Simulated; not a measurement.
# SiH4 (singlet): correlated methods under varied settings at distance H1–H2 along a hydrogen transfer = 0.840 Å

What do other methods and options give for SiH4 (singlet) at this geometry, and how long do they take?

The runs use an electronic-structure code, Gaussian basis; the settings change from run to run.

11 further runs of the same task are left out: 1 that didn't finish, 10 set aside as unsound or not needed.

### 1 What is computed

The geometry derives from fragments relaxed apart (PBE0/def2-TZVP) and kept rigid, so it is no stationary point. A hydrogen atom is moved between rigid fragments.

5 atoms, charge 0, spin multiplicity 1.

Atoms are counted from 1 here; the program's logs count them from 0.

Bond lengths: H1–H2 0.840 Å, H2–Si3 1.676 Å, Si3–H4 1.526 Å, Si3–H5 1.526 Å. Angles: H1–H2–Si3 180.0°, H2–Si3–H4 113.7°, H2–Si3–H5 113.7°, H4–Si3–H5 91.2°.

Coordinates:

```
H    -2.4229    0.0549    0.0000
H    -1.5829    0.0549    0.0000
Si    0.0931    0.0549    0.0000
H     0.7053   -0.8194    1.0900
H     0.7053   -0.8194   -1.0900
```

### 2 NEVPT2(8,5)/6-31G

The input, in.yaml:

```yaml
crystal:
  periodic: [false, false, false]
  atoms:
    - {symbol: H, position_ang: [-2.422866, 0.054876, 0.000000]}
    - {symbol: H, position_ang: [-1.582866, 0.054876, 0.000000]}
    - {symbol: Si, position_ang: [0.093134, 0.054876, 0.000000]}
    - {symbol: H, position_ang: [0.705314, -0.819409, 1.090012]}
    - {symbol: H, position_ang: [0.705314, -0.819409, -1.090012]}
basis:
  gaussian: {orbitals: 6-31G, point_charges: [{charge: 0.50, position_ang: [3.853, -0.571, 0.033]}]}
correlation: {method: sc_nevpt2, electrons: outside_noble_gas, active_space: {window: {electrons: 8, orbitals: 5}}}
```

Launch:

```bash
> dft run in.yaml --threads 1 --pin off --events-out ev --progress --plain --max-ram 2393MiB
```

Log:

```text
Functional definition: HF
  name "HF"
  cite "Fock, Z. Phys. 61, 126 (1930) doi:10.1007/BF01340294"
  parent pbe
  exchange = exact_x
  correlation = 0
268 factors; integrals over basis functions are off by at most 7.8e-4 eV
mean field evaluation 1: about -7919.4001 eV, gradient 8.8e0 eV
mean field evaluation 2: about -7919.4009 eV, gradient 8.8e0 eV
mean field evaluation 4: about -7919.8622 eV, gradient 4.3e-1 eV
mean field evaluation 8: about -7919.8639 eV, gradient 1.6e-6 eV
mean field -7919.86391211 eV, -291.0496304936 hartree, gradient 1.1e-6 eV, S^2 0.000000; 0 other end points of the search recorded, 0 dependent functions left out; unrestricted orbitals would lower it
reference -7919.86391211 eV, -291.0496304936 hartree; 9, 9 occupied and 12, 12 virtual orbitals, 268 factors
state -7920.43612413 eV, -291.0706588972 hartree
state -7920.43612413 eV, -291.0706588972 hartree; corrected -7921.62568455 eV, -291.1143744365 hartree
Total energy: -7921.62568455 eV, -291.1143744365 hartree
```

Wall time 0.21 s (1 thread of Arm Neoverse V1, shared host).

From the report: 25 determinants; active occupations 2.00, 2.00, 2.00, 1.97, 0.04.

### 3 CASCI(2,2)/6-31G

Changes to in.yaml since step 2:

```diff
@@ -9,3 +9,4 @@
 basis:
-  gaussian: {orbitals: 6-31G, point_charges: [{charge: 0.50, position_ang: [3.853, -0.571, 0.033]}]}
-correlation: {method: sc_nevpt2, electrons: outside_noble_gas, active_space: {window: {electrons: 8, orbitals: 5}}}
+  gaussian: {orbitals: 6-31G}
+correlation: {active_space: {window: {electrons: 2, orbitals: 2}, fixed_orbitals: true, states: [{multiplicity: 1, weights: [0.5, 0.5, 1]}], root: 1}}
+scf: {lower_state_search: full}
```

Same command.

Log:

```text
Functional definition: HF
  name "HF"
  cite "Fock, Z. Phys. 61, 126 (1930) doi:10.1007/BF01340294"
  parent pbe
  exchange = exact_x
  correlation = 0
451 factors; integrals over basis functions are off by at most 7.2e-8 eV
mean field evaluation 1: about -7919.4543 eV, gradient 8.3e0 eV
mean field evaluation 2: about -7919.4549 eV, gradient 8.3e0 eV
mean field evaluation 4: about -7919.8651 eV, gradient 3.9e-1 eV
mean field evaluation 8: about -7919.8666 eV, gradient 1.5e-6 eV
mean field -7919.86660751 eV, -291.0497295476 hartree, gradient 1.5e-6 eV, S^2 0.000000; 0 other end points of the search recorded, 0 dependent functions left out
reference -7919.86660751 eV, -291.0497295476 hartree; 9, 9 occupied and 12, 12 virtual orbitals, 451 factors
state -7920.02133460 eV, -291.0554156634 hartree
state -7917.00900860 eV, -290.9447147245 hartree
state -7913.63657792 eV, -290.8207801828 hartree
Total energy: -7917.00900860 eV, -290.9447147245 hartree
```

Wall time 0.15 s (1 thread of Arm Neoverse V1, shared host).

From the report: 4 determinants; active occupations (of the averaged states) 1.24, 0.76.

### 4 CCSD(T)/6-31G

Changes to in.yaml since step 3:

```diff
@@ -10,3 +10,5 @@
   gaussian: {orbitals: 6-31G}
-correlation: {active_space: {window: {electrons: 2, orbitals: 2}, fixed_orbitals: true, states: [{multiplicity: 1, weights: [0.5, 0.5, 1]}], root: 1}}
-scf: {lower_state_search: full}
+magnetization: {spin_polarized: true, initial_magnetization: 0}
+hamiltonian: {xc: {name: PBE}}
+correlation: {method: ccsd_t, electrons: valence, diis_vectors: 12}
+output: {forces: true}
```

Launched as before.

Log:

```text
Functional definition: PBE
  name "PBE"
  cite "Perdew, Burke & Ernzerhof, Phys. Rev. Lett. 77, 3865 (1996) doi:10.1103/PhysRevLett.77.3865"
  parent pbe
  parameter kappa = 0.804
  parameter beta = 0.06672455060314922
  exchange = pbe_x(kappa = kappa, mu = beta*pi^2/3)
  correlation = pbe_c(beta = beta)
268 factors; integrals over basis functions are off by at most 7.8e-4 eV
mean field evaluation 1: about -7933.1910 eV, gradient 6.3e0 eV
mean field evaluation 2: about -7933.1816 eV, gradient 6.3e0 eV
mean field evaluation 4: about -7933.4886 eV, gradient 2.2e0 eV
mean field evaluation 8: about -7933.5706 eV, gradient 1.3e-2 eV
mean field evaluation 16: about -7928.7116 eV, gradient 5.0e0 eV
mean field evaluation 32: about -7933.5702 eV, gradient 4.0e-2 eV
mean field -7933.57064068 eV, -291.5533434776 hartree, gradient 1.5e-6 eV, S^2 0.000000; 2 other end points of the search recorded, 0 dependent functions left out
5 core orbitals not correlated: weight in the atoms' cores, before any rotation towards them, 1.000 or more for the frozen orbitals, at most 0.000 for the correlated occupied ones
reference -7919.50984128 eV, -291.0366186304 hartree; 4, 4 occupied and 12, 12 virtual orbitals, 268 factors
second order -2.01621236 eV of doubles, -0.22010118 eV of singles
cycle   1  -2.67362780 eV  change   -4.4e-1 eV  update   6.4e-2
cycle   2  -2.90962324 eV  change   -2.4e-1 eV  update   3.0e-2
cycle   3  -2.92827699 eV  change   -1.9e-2 eV  update   1.0e-2
cycle   4  -2.93199039 eV  change   -3.7e-3 eV  update   4.8e-3
cycle   5  -2.93164747 eV  change    3.4e-4 eV  update   1.7e-3
cycle   6  -2.93131004 eV  change    3.4e-4 eV  update   5.0e-4
cycle   7  -2.93141969 eV  change   -1.1e-4 eV  update   2.2e-4
cycle   8  -2.93144857 eV  change   -2.9e-5 eV  update   1.2e-4
cycle   9  -2.93143107 eV  change    1.7e-5 eV  update   5.2e-5
cycle  10  -2.93144227 eV  change   -1.1e-5 eV  update   1.8e-5
cycle  11  -2.93144346 eV  change   -1.2e-6 eV  update   4.8e-6
cycle  12  -2.93144236 eV  change    1.1e-6 eV  update   1.2e-6
cycle  13  -2.93144260 eV  change   -2.4e-7 eV  update   3.1e-7
cycle  14  -2.93144251 eV  change    8.2e-8 eV  update   9.9e-8
cycle  15  -2.93144262 eV  change   -1.0e-7 eV  update   5.2e-8
perturbative correction -0.03836546 eV, -0.0014099045 hartree
the calculation of the forces begins
Total energy: -7922.47964935 eV, -291.1457570640 hartree
Atom 0 at    -2.422866     0.054876     0.000000 Å, force     0.570221    -0.596326     0.000000 eV/Å
Atom 1 at    -1.582866     0.054876     0.000000 Å, force    -2.778105     0.312116    -0.000000 eV/Å
Atom 2 at     0.093134     0.054876     0.000000 Å, force     2.608254     1.308762     0.000000 eV/Å
Atom 3 at     0.705314    -0.819409     1.090012 Å, force    -0.200185    -0.512276     0.629094 eV/Å
Atom 4 at     0.705314    -0.819409    -1.090012 Å, force    -0.200185    -0.512276    -0.629094 eV/Å
Dipole moment:    -0.154565    -0.107514    -0.000000 e Å
```

Wall time 1.9 s (1 thread of Arm Neoverse V1, shared host).

From the report: ⟨S²⟩ of the determinant 0.000 (pure singlet: 0.00); correlation -2.9698 eV; T1 0.021; largest double amplitude 0.15. The orbitals are Kohn-Sham ones, so correlation energy and T1 don't compare with those on Hartree-Fock orbitals.

### 5 CCSDT(Q)/B on RHF/def2-mTZVP

Changes to in.yaml since step 4:

```diff
@@ -9,6 +9,4 @@
 basis:
-  gaussian: {orbitals: 6-31G}
-magnetization: {spin_polarized: true, initial_magnetization: 0}
-hamiltonian: {xc: {name: PBE}}
-correlation: {method: ccsd_t, electrons: valence, diis_vectors: 12}
-output: {forces: true}
+  gaussian: {orbitals: def2-mTZVP}
+magnetization: {spin_polarized: false}
+correlation: {method: ccsdt_q_b, electrons: valence}
```

Launched as before.

Log:

```text
Functional definition: HF
  name "HF"
  cite "Fock, Z. Phys. 61, 126 (1930) doi:10.1007/BF01340294"
  parent pbe
  exchange = exact_x
  correlation = 0
562 factors; integrals over basis functions are off by at most 2.1e-7 eV
mean field evaluation 1: about -7920.6592 eV, gradient 9.6e0 eV
mean field evaluation 2: about -7920.6583 eV, gradient 9.6e0 eV
mean field evaluation 4: about -7921.2270 eV, gradient 5.4e-1 eV
mean field evaluation 8: about -7921.2297 eV, gradient 7.4e-4 eV
mean field evaluation 16: about -7921.2297 eV, gradient 2.1e-6 eV
mean field -7921.22970999 eV, -291.0998226398 hartree, gradient 2.1e-6 eV, S^2 0.000000; 0 other end points of the search recorded, 0 dependent functions left out; unrestricted orbitals would lower it
5 core orbitals not correlated: weight in the atoms' cores, before any rotation towards them, 1.000 or more for the frozen orbitals, at most 0.000 for the correlated occupied ones
reference -7921.22970999 eV, -291.0998226398 hartree; 4, 4 occupied and 25, 25 virtual orbitals, 562 factors
second order -2.55860032 eV of doubles, -0.00000000 eV of singles
cycle   1  -3.11048994 eV  change   -5.5e-1 eV  update   7.5e-2
cycle   2  -3.49490535 eV  change   -3.8e-1 eV  update   3.8e-2
cycle   3  -3.53408004 eV  change   -3.9e-2 eV  update   1.5e-2
cycle   4  -3.54416595 eV  change   -1.0e-2 eV  update   8.8e-3
cycle   5  -3.54548059 eV  change   -1.3e-3 eV  update   3.6e-3
cycle   6  -3.54458586 eV  change    8.9e-4 eV  update   2.0e-3
cycle   7  -3.54523560 eV  change   -6.5e-4 eV  update   8.9e-4
cycle   8  -3.54564702 eV  change   -4.1e-4 eV  update   3.8e-4
cycle   9  -3.54545055 eV  change    2.0e-4 eV  update   1.8e-4
cycle  10  -3.54537443 eV  change    7.6e-5 eV  update   8.5e-5
cycle  11  -3.54543195 eV  change   -5.8e-5 eV  update   4.2e-5
cycle  12  -3.54542940 eV  change    2.5e-6 eV  update   1.5e-5
cycle  13  -3.54542746 eV  change    1.9e-6 eV  update   6.7e-6
cycle  14  -3.54541635 eV  change    1.1e-5 eV  update   3.0e-6
cycle  15  -3.54541418 eV  change    2.2e-6 eV  update   1.1e-6
cycle  16  -3.54541506 eV  change   -8.7e-7 eV  update   4.5e-7
cycle  17  -3.54541557 eV  change   -5.1e-7 eV  update   1.9e-7
perturbative correction -0.00211338 eV, -0.0000776655 hartree
Total energy: -7924.77723895 eV, -291.2301919243 hartree
```

Wall time 2.5 s (1 thread of Arm Neoverse V1, shared host).

From the report: correlation -3.5475 eV; T1 0.018; largest double amplitude 0.15.

### 6 CCSD on RHF/6-31++G**

Changes to in.yaml since step 5:

```diff
@@ -9,4 +9,6 @@
 basis:
-  gaussian: {orbitals: def2-mTZVP}
+  gaussian: {orbitals: "6-31++G**"}
 magnetization: {spin_polarized: false}
-correlation: {method: ccsdt_q_b, electrons: valence}
+correlation: {method: ccsd, electrons: outside_noble_gas}
+scf: {lower_state_search: full}
+output: {forces: true}
```

Launched as before.

Log:

```text
Functional definition: HF
  name "HF"
  cite "Fock, Z. Phys. 61, 126 (1930) doi:10.1007/BF01340294"
  parent pbe
  exchange = exact_x
  correlation = 0
419 factors; integrals over basis functions are off by at most 1.2e-3 eV
mean field evaluation 1: about -7920.3599 eV, gradient 9.3e0 eV
mean field evaluation 2: about -7920.3644 eV, gradient 9.4e0 eV
mean field evaluation 4: about -7920.9304 eV, gradient 5.3e-1 eV
mean field evaluation 8: about -7920.9334 eV, gradient 8.5e-4 eV
mean field evaluation 16: about -7920.9334 eV, gradient 2.5e-6 eV
mean field -7920.93337723 eV, -291.0889326118 hartree, gradient 2.5e-6 eV, S^2 0.000000; 0 other end points of the search recorded, 0 dependent functions left out; unrestricted orbitals would lower it
5 core orbitals not correlated: weight in the atoms' cores, before any rotation towards them, 1.000 or more for the frozen orbitals, at most 0.000 for the correlated occupied ones
reference -7920.93337723 eV, -291.0889326118 hartree; 4, 4 occupied and 38, 38 virtual orbitals, 419 factors
second order -3.22148196 eV of doubles, -0.00000000 eV of singles
cycle   1  -3.81552064 eV  change   -5.9e-1 eV  update   6.9e-2
cycle   2  -4.09857074 eV  change   -2.8e-1 eV  update   3.2e-2
cycle   3  -4.11557555 eV  change   -1.7e-2 eV  update   1.2e-2
cycle   4  -4.11810895 eV  change   -2.5e-3 eV  update   5.5e-3
cycle   5  -4.11860851 eV  change   -5.0e-4 eV  update   2.4e-3
cycle   6  -4.11807928 eV  change    5.3e-4 eV  update   1.2e-3
cycle   7  -4.11838006 eV  change   -3.0e-4 eV  update   5.5e-4
cycle   8  -4.11840990 eV  change   -3.0e-5 eV  update   2.2e-4
cycle   9  -4.11831151 eV  change    9.8e-5 eV  update   8.7e-5
cycle  10  -4.11833482 eV  change   -2.3e-5 eV  update   3.2e-5
cycle  11  -4.11833665 eV  change   -1.8e-6 eV  update   1.1e-5
cycle  12  -4.11833665 eV  change    8.5e-9 eV  update   3.3e-6
the calculation of the forces begins
Total energy: -7925.05171388 eV, -291.2402786920 hartree
Atom 0 at    -2.422866     0.054876     0.000000 Å, force     0.823743    -0.605881     0.000000 eV/Å
Atom 1 at    -1.582866     0.054876     0.000000 Å, force    -2.804544     0.339961     0.000000 eV/Å
Atom 2 at     0.093134     0.054876     0.000000 Å, force     3.021060     0.339656     0.000000 eV/Å
Atom 3 at     0.705314    -0.819409     1.090012 Å, force    -0.520129    -0.036868     0.000479 eV/Å
Atom 4 at     0.705314    -0.819409    -1.090012 Å, force    -0.520129    -0.036868    -0.000479 eV/Å
Dipole moment:    -0.155342    -0.004578    -0.000000 e Å
```

Run time: 0.97 s. Hardware: 1 thread of Arm Neoverse V1, shared host.

From the report: correlation -4.1183 eV; T1 0.018; largest double amplitude 0.11.

### 7 MP2 on UHF/6-31G*

Changes to in.yaml since step 6:

```diff
@@ -9,6 +9,5 @@
 basis:
-  gaussian: {orbitals: "6-31++G**"}
-magnetization: {spin_polarized: false}
-correlation: {method: ccsd, electrons: outside_noble_gas}
-scf: {lower_state_search: full}
+  gaussian: {orbitals: "6-31G*", fitting: {mean_field: def2-universal-jkfit}}
+magnetization: {spin_polarized: true, initial_magnetization: 0}
+correlation: {method: mp2, electrons: all}
 output: {forces: true}
```

The command is unchanged.

Log:

```text
Functional definition: HF
  name "HF"
  cite "Fock, Z. Phys. 61, 126 (1930) doi:10.1007/BF01340294"
  parent pbe
  exchange = exact_x
  correlation = 0
200 factors; integrals over basis functions are off by at most 9.0e-2 eV
mean field evaluation 1: about -7920.1929 eV, gradient 6.6e0 eV
mean field evaluation 2: about -7920.6505 eV, gradient 1.6e0 eV
mean field evaluation 4: about -7920.6857 eV, gradient 6.9e-2 eV
mean field evaluation 8: about -7920.7657 eV, gradient 6.2e-1 eV
mean field -7920.85146825 eV, -291.0859225123 hartree, gradient 9.3e-7 eV, S^2 0.512704; 1 other end points of the search recorded, 0 dependent functions left out
reference -7920.85146825 eV, -291.0859225123 hartree; 9, 9 occupied and 18, 18 virtual orbitals, 200 factors
second order -2.50201796 eV of doubles, -0.00000000 eV of singles
the calculation of the forces begins
Total energy: -7923.35348621 eV, -291.1778699762 hartree
Atom 0 at    -2.422866     0.054876     0.000000 Å, force     1.126297    -0.555840     0.000000 eV/Å
Atom 1 at    -1.582866     0.054876     0.000000 Å, force    -3.246708     0.211530    -0.000000 eV/Å
Atom 2 at     0.093134     0.054876     0.000000 Å, force     3.266950     0.412211     0.000000 eV/Å
Atom 3 at     0.705314    -0.819409     1.090012 Å, force    -0.573269    -0.033951     0.059156 eV/Å
Atom 4 at     0.705314    -0.819409    -1.090012 Å, force    -0.573269    -0.033951    -0.059156 eV/Å
Dipole moment:    -0.185102    -0.087336     0.000000 e Å
```

It took 0.21 s on 1 thread of Arm Neoverse V1, shared host.

From the report: ⟨S²⟩ of the determinant 0.513 (pure singlet: 0.00). The determinant is far from a pure spin state, so its energy mixes those of several spin states (harmless only where they are near-degenerate, as at dissociation).

### 8 MRCISD+Q(relaxed)(6,7)/6-31G

Changes to in.yaml since step 7:

```diff
@@ -9,5 +9,3 @@
 basis:
-  gaussian: {orbitals: "6-31G*", fitting: {mean_field: def2-universal-jkfit}}
-magnetization: {spin_polarized: true, initial_magnetization: 0}
-correlation: {method: mp2, electrons: all}
-output: {forces: true}
+  gaussian: {orbitals: 6-31G}
+correlation: {method: fic_mrcisd_q_relaxed, electrons: outside_noble_gas, active_space: {window: {electrons: 6, orbitals: 7}}}
```

Launched as before.

Log:

```text
Functional definition: HF
  name "HF"
  cite "Fock, Z. Phys. 61, 126 (1930) doi:10.1007/BF01340294"
  parent pbe
  exchange = exact_x
  correlation = 0
268 factors; integrals over basis functions are off by at most 7.8e-4 eV
mean field evaluation 1: about -7919.4543 eV, gradient 8.3e0 eV
mean field evaluation 2: about -7919.4549 eV, gradient 8.3e0 eV
mean field evaluation 4: about -7919.8651 eV, gradient 3.9e-1 eV
mean field evaluation 8: about -7919.8666 eV, gradient 1.1e-6 eV
mean field -7919.86656625 eV, -291.0497280312 hartree, gradient 1.1e-6 eV, S^2 0.000000; 0 other end points of the search recorded, 0 dependent functions left out; unrestricted orbitals would lower it
reference -7919.86656625 eV, -291.0497280312 hartree; 9, 9 occupied and 12, 12 virtual orbitals, 268 factors
state -7921.45115891 eV, -291.1079607373 hartree
contracted CI cycle   1: correlation -0.00000000 eV, -0.0000000000 hartree, residual 6.01e0 eV
contracted CI cycle   2: correlation -0.84596832 eV, -0.0310887623 hartree, residual 2.54e0 eV
contracted CI cycle   3: correlation -0.98532333 eV, -0.0362099643 hartree, residual 1.30e0 eV
contracted CI cycle   4: correlation -1.03202150 eV, -0.0379260907 hartree, residual 9.32e-1 eV
contracted CI cycle   5: correlation -1.05289829 eV, -0.0386932985 hartree, residual 6.26e-1 eV
contracted CI cycle   6: correlation -1.06393642 eV, -0.0390989423 hartree, residual 4.19e-1 eV
contracted CI cycle   7: correlation -1.06848302 eV, -0.0392660267 hartree, residual 2.90e-1 eV
contracted CI cycle   8: correlation -1.07059371 eV, -0.0393435931 hartree, residual 1.72e-1 eV
contracted CI cycle   9: correlation -1.07135617 eV, -0.0393716131 hartree, residual 9.92e-2 eV
contracted CI cycle  10: correlation -1.07159644 eV, -0.0393804428 hartree, residual 5.83e-2 eV
contracted CI cycle  11: correlation -1.07167918 eV, -0.0393834836 hartree, residual 3.24e-2 eV
contracted CI cycle  12: correlation -1.07170715 eV, -0.0393845113 hartree, residual 2.10e-2 eV
contracted CI cycle  13: correlation -1.07171922 eV, -0.0393849547 hartree, residual 1.45e-2 eV
contracted CI cycle  14: correlation -1.07172530 eV, -0.0393851782 hartree, residual 1.03e-2 eV
contracted CI cycle  15: correlation -1.07172853 eV, -0.0393852970 hartree, residual 7.50e-3 eV
contracted CI cycle  16: correlation -1.07173012 eV, -0.0393853554 hartree, residual 5.04e-3 eV
contracted CI cycle  17: correlation -1.07173071 eV, -0.0393853770 hartree, residual 2.80e-3 eV
contracted CI cycle  18: correlation -1.07173088 eV, -0.0393853833 hartree, residual 1.49e-3 eV
contracted CI cycle  19: correlation -1.07173092 eV, -0.0393853850 hartree, residual 7.23e-4 eV
state -7921.45115891 eV, -291.1079607373 hartree; corrected -7922.57532930 eV, -291.1492732374 hartree
Total energy: -7922.57532930 eV, -291.1492732374 hartree
```

Run time: 2.2 s. Hardware: 1 thread of Arm Neoverse V1, shared host.

From the report: 625 determinants; active occupations 1.98, 1.97, 1.96, 0.03, 0.03, 0.03, 0.01.

### 9 All runs side by side

Where basis and cores are those of an earlier RCCSDTQ/6-31G run (-7922.5568 eV), and the state is the same kind, the miss against it is given.

```csv
level,correlated,functions,energy (eV),from RCCSDTQ (meV),time
"NEVPT2(8,5)/6-31G (beside a point charge)",outside noble gas,21,-7921.6257,,0.21 s
"CASCI(2,2)/6-31G (excited root 1 of an average)",,21,-7917.0090,,0.15 s
CCSD(T)/6-31G (on PBE orbitals),valence,21,-7922.4796,77.2,1.9 s
CCSDT(Q)/B on RHF/def2-mTZVP,valence,34,-7924.7772,,2.5 s
CCSD on RHF/6-31++G**,outside noble gas,47,-7925.0517,,0.97 s
MP2 on UHF/6-31G*,all,27,-7923.3535,,0.21 s
"MRCISD+Q(relaxed)(6,7)/6-31G",outside noble gas,21,-7922.5753,-18.5,2.2 s
```

### 10 Outcome

```
quantity                                                    value
    runs                                                        7
quickest  CASCI(2,2)/6-31G (excited root 1 of an average), 0.15 s
 slowest                      CCSDT(Q)/B on RHF/def2-mTZVP, 2.5 s
```

In words: Total energies in different bases, with other cores or another treatment of relativity can't be set against each other. CCSDT(Q)/B on RHF/def2-mTZVP took 16 times as long as CASCI(2,2)/6-31G (excited root 1 of an average); the jobs differ in more than the method. Among the correlated runs with a miss given, it spans -18 to +77 meV. Cores frozen from Kohn-Sham orbitals shift the total energy.
